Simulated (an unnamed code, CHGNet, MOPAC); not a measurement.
## How well does each level of theory give the lattice constant a of 1T (CdI2-type) SnS2?

Reference value: 3.646 Å (measured, room temperature, no zero-point or thermal correction, our sources range from 3.640 to 3.650; as tabulated in Lima et al. (2018), arXiv:1803.05430).

| level (code) | value (Å) |
|---|---|
| PM7 semi-empirical Hartree-Fock (MOPAC) | 3.809 |
| CHGNet 0.3.0 | 3.727 |
| LDA (unnamed code) | [?] |
| PBE (unnamed code) | [?] |
| RPBE (unnamed code) | 3.739 |
| PBE-D4 (unnamed code) | [?] |
| rVV10 (unnamed code) | 3.741 |
| HSE06-D3(BJ) (unnamed code) | 3.623 |
| PBE0-D3(BJ) (unnamed code) | 3.624 |

Q: Fill in the missing entries.

A: 
- LDA (unnamed code), value (Å): 3.632
- PBE (unnamed code), value (Å): 3.702
- PBE-D4 (unnamed code), value (Å): 3.668

Differences against the reference: PM7 semi-empirical Hartree-Fock (MOPAC) +4.47 %, CHGNet 0.3.0 +2.22 %, LDA -0.38 %, PBE +1.54 %, RPBE +2.55 %, PBE-D4 +0.60 %, rVV10 +2.61 %, HSE06-D3(BJ) -0.63 %, PBE0-D3(BJ) -0.60 %.

Leaving aside PM7 semi-empirical Hartree-Fock (MOPAC) (doubt noted below): The reference is not for a static lattice or low temperature, so close values are not ranked against it. Off by more than 1.25 %, or 1.75 % on the side where a correction would as a rule narrow the miss (bounds picked here): rVV10 (+2.61 %), RPBE (+2.55 %), CHGNet 0.3.0 (+2.22 %), PBE (+1.54 %).

The reference isn't brought to a static lattice, while the calculations are for one, so the differences are not the levels' errors alone.  PM7 semi-empirical Hartree-Fock (MOPAC): the cell has another shape than the first-principles one, perhaps another minimum in the same group. PM7 semi-empirical Hartree-Fock (MOPAC): the cell moved over 20 % in volume from its start. PM7 semi-empirical Hartree-Fock (MOPAC): the method was fitted mainly to molecules. PM7 semi-empirical Hartree-Fock (MOPAC): the run uses a supercell at the zone centre in place of a k mesh. LDA: LDA has no dispersion term either, though it tends to give short spacings of layers, chains or molecules. PBE, RPBE: for a layered or molecular solid the relaxed cell lies over 5 % above the published volume, where the minimum can be shallow. PBE, RPBE: the cell comes from a level without a dispersion term, which matters for the spacing of layers, chains or molecules. Cutoffs and k meshes differ between the levels. The unnamed code's density-functional and Hartree–Fock values are scalar-relativistic unless marked +SOC, with PAW data made under PBE.

Machine-learned potentials (CHGNet 0.3.0) are trained on DFT data: a solid inside that data is no test of them.

Differences are worked out from the printed values.
